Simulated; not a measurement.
# AlBH2 (triplet): the correlation ladder, cc-pVTZ, part 2 of 2

Gaussian basis; cc-pVTZ, core rule «outside noble gas», up to 6 orbitals frozen.

### 9 CASSCF and NEVPT4(SD), 8 electrons in 10 orbitals

Input file in.yaml:

```yaml
crystal:
  periodic: [false, false, false]
  atoms:
    - {symbol: B, position_ang: [0.000000, 0.000000, 1.051329]}
    - {symbol: Al, position_ang: [0.000000, 0.000000, -0.857484]}
    - {symbol: H, position_ang: [0.000000, 0.000000, 2.234417]}
    - {symbol: H, position_ang: [0.000000, 0.000000, -2.428262]}
basis:
  gaussian: {orbitals: cc-pVTZ}
magnetization: {spin_polarized: false, initial_magnetization: 2}
correlation: {method: fic_nevpt4_sd, electrons: outside_noble_gas, active_space: {window: {electrons: 8, orbitals: 10}, shells: [{species: Al, l: s, shell: 3}, {species: Al, l: p, shell: 3}, {species: B, l: s, shell: 2}, {species: B, l: p, shell: 2}, {species: H, l: s, shell: 1}]}}
```

The run is started by

```bash
$ dft run in.yaml --threads 2 --pin off --events-out ev --progress --plain --max-ram 16896MiB --backend cuda --devices 0, --max-vram 18GiB
```

The program printed:

```text
Functional definition: HF
  name "HF"
  cite "Fock, Z. Phys. 61, 126 (1930) doi:10.1007/BF01340294"
  parent pbe
  exchange = exact_x
  correlation = 0
1077 factors; integrals over basis functions are off by at most 1.9e-7 eV
mean field evaluation 1: about -7282.4341 eV, gradient 1.3e1 eV
mean field evaluation 2: about -7282.4377 eV, gradient 1.3e1 eV
mean field evaluation 4: about -7283.4721 eV, gradient 2.1e0 eV
mean field evaluation 8: about -7283.4969 eV, gradient 3.2e-4 eV
mean field -7283.49686608 eV, -267.6635728970 hartree, gradient 2.1e-6 eV, S^2 2.000000; 0 other end points of the search recorded, 0 dependent functions left out
reference -7283.49686608 eV, -267.6635728970 hartree; 11, 9 occupied and 81, 83 virtual orbitals, 1077 factors
state -7285.44748951 eV, -267.7352569860 hartree
state -7285.44748951 eV, -267.7352569860 hartree; corrected -7288.41505073 eV, -267.8443128490 hartree
Total energy: -7288.41505073 eV, -267.8443128490 hartree
Checks for a lower state left out: starts, orbital_swaps
```

Run time: 6 s. Hardware: 1 × H100 (card shared with other runs) with 2 threads of AMD EPYC 7R13, shared host; peak host memory 0.93 GiB.

From the report: 10,928 determinants; active occupations 1.97, 1.97, 1.95, 0.98, 0.98, 0.05, 0.02, 0.02, 0.02, 0.01.

### 10 CASSCF and NEVPT2, 8 electrons in 10 orbitals

Input file in.yaml:

```yaml
crystal:
  periodic: [false, false, false]
  atoms:
    - {symbol: B, position_ang: [0.000000, 0.000000, 1.051329]}
    - {symbol: Al, position_ang: [0.000000, 0.000000, -0.857484]}
    - {symbol: H, position_ang: [0.000000, 0.000000, 2.234417]}
    - {symbol: H, position_ang: [0.000000, 0.000000, -2.428262]}
basis:
  gaussian: {orbitals: cc-pVTZ}
magnetization: {spin_polarized: false, initial_magnetization: 2}
correlation: {method: sc_nevpt2, electrons: outside_noble_gas, active_space: {window: {electrons: 8, orbitals: 10}, shells: [{species: Al, l: s, shell: 3}, {species: Al, l: p, shell: 3}, {species: B, l: s, shell: 2}, {species: B, l: p, shell: 2}, {species: H, l: s, shell: 1}]}}
```

Same command.

The program printed:

```text
Functional definition: HF
  name "HF"
  cite "Fock, Z. Phys. 61, 126 (1930) doi:10.1007/BF01340294"
  parent pbe
  exchange = exact_x
  correlation = 0
1077 factors; integrals over basis functions are off by at most 1.9e-7 eV
mean field evaluation 1: about -7282.4341 eV, gradient 1.3e1 eV
mean field evaluation 2: about -7282.4377 eV, gradient 1.3e1 eV
mean field evaluation 4: about -7283.4721 eV, gradient 2.1e0 eV
mean field evaluation 8: about -7283.4969 eV, gradient 3.2e-4 eV
mean field -7283.49686608 eV, -267.6635728970 hartree, gradient 2.1e-6 eV, S^2 2.000000; 0 other end points of the search recorded, 0 dependent functions left out
reference -7283.49686608 eV, -267.6635728970 hartree; 11, 9 occupied and 81, 83 virtual orbitals, 1077 factors
state -7285.44748951 eV, -267.7352569860 hartree
state -7285.44748951 eV, -267.7352569860 hartree; corrected -7287.72120157 eV, -267.8188143628 hartree
Total energy: -7287.72120157 eV, -267.8188143628 hartree
Checks for a lower state left out: starts, orbital_swaps
```

It took 4.3 s on 1 × H100 (card shared with other runs) with 2 threads of AMD EPYC 7R13, shared host; peak host memory 0.81 GiB.

From the report: 10,928 determinants; active occupations 1.97, 1.97, 1.95, 0.98, 0.98, 0.05, 0.02, 0.02, 0.02, 0.01.

### 11 Natural occupations

Natural occupations of the CASSCF valence state about the gap (report; correlated orbitals 1 to 10): 1.975, 1.972, 1.955, 0.982, 0.982, 0.051, 0.024, 0.024, 0.021, 0.014. The count of effectively unpaired electrons, Σ n²(2 − n)², is 2.03; a single determinant of this spin has 2.

### 12 Misses and costs

The yardstick is UCCSDT(Q), where the cluster series has nearly closed. Rows without a time are mean-field rows or come out of runs for another level: lower rungs of the coupled-cluster runs, CASSCF and MRCISD of the multireference runs, or the Hartree-Fock search. The times of RCCSD(T), UCCSD(T) include forces.

| method | energy from the lowest ROHF (meV) | from UCCSDT(Q) (meV) | time |
| --- | --- | --- | --- |
| ROHF | 0.0 | +5036.1 |  |
| UHF | -96.8 | +4939.3 |  |
| RMP2 | -4037.0 | +999.1 |  |
| UMP2 | -4020.2 | +1015.9 |  |
| RCCSD | -4797.4 | +238.7 |  |
| UCCSD | -4800.2 | +235.9 |  |
| RCCSD(T) | -4988.7 | +47.4 | 8 s |
| UCCSD(T) | -4988.5 | +47.6 | 4.3 s |
| BCCD(T) | -4988.5 | +47.6 | 3 s |
| RCCSDT | -5024.8 | +11.3 |  |
| UCCSDT | -5025.6 | +10.5 |  |
| RCCSDT(Q) | -5035.1 | +1.0 | 9 s |
| UCCSDT(Q) | -5036.1 | 0 | 8 s |
| CASSCF valence | -1950.6 | +3085.5 |  |
| NEVPT2 valence | -4224.3 | +811.8 | 4.3 s |
| NEVPT4(SD) valence | -4918.2 | +117.9 | 6 s |
| MRCISD valence | -4839.6 | +196.5 |  |
| MRCISD+Q valence | -5016.3 | +19.8 | 6.5 s |

Among the levels timed on like hardware and quicker than the yardstick, those that no quicker one beats, quickest first: BCCD(T) (3 s, +47.6 meV); MRCISD+Q valence (6.5 s, +19.8 meV).

With the free atoms at the same levels and basis (separate runs), the atomisation energy is 8.676 eV at UCCSDT(Q), 8.654 eV at RCCSD(T), 8.652 eV at UCCSD(T), 7.093 eV at ROHF.

### 13 Results

This closing draws on all 2 parts.

| quantity | value |
| --- | --- |
| UCCSDT(Q) from the ROHF energy | -5.0361 eV |
| RMP2 from UCCSDT(Q) | +999.1 meV |
| UMP2 from UCCSDT(Q) | +1015.9 meV |
| RCCSD from UCCSDT(Q) | +238.7 meV |
| RCCSD(T) from UCCSDT(Q) | +47.4 meV |
| UCCSD(T) from UCCSDT(Q) | +47.6 meV |
| RCCSDT(Q) from UCCSDT(Q) | +1.0 meV |
| NEVPT2 valence from UCCSDT(Q) | +811.8 meV |
| NEVPT4(SD) valence from UCCSDT(Q) | +117.9 meV |
| MRCISD+Q valence from UCCSDT(Q) | +19.8 meV |
| levels within 1 kcal/mol (43 meV) | RCCSDT, UCCSDT, RCCSDT(Q), MRCISD+Q valence |
| T1 diagnostic | 0.020 |
| effectively unpaired electrons | 2.03 |

In words: RCCSD(T) lands +47.4 meV from the yardstick (0.9 % of the correlation energy). One determinant dominates. Of the multireference levels listed MRCISD+Q valence comes nearest in total energy (+19.8 meV), which doesn't show that its space is the better one. These misses are within one basis, not against nature; the frozen cores of restricted and unrestricted runs differ, which can shift their rows.

MRCISD+Q valence reaches 19.8 meV from the reference in 6.5 s, where UCCSDT(Q) took 8 s; the quickest level in the cost chart, BCCD(T), takes 3 s and misses by 47.6 meV.
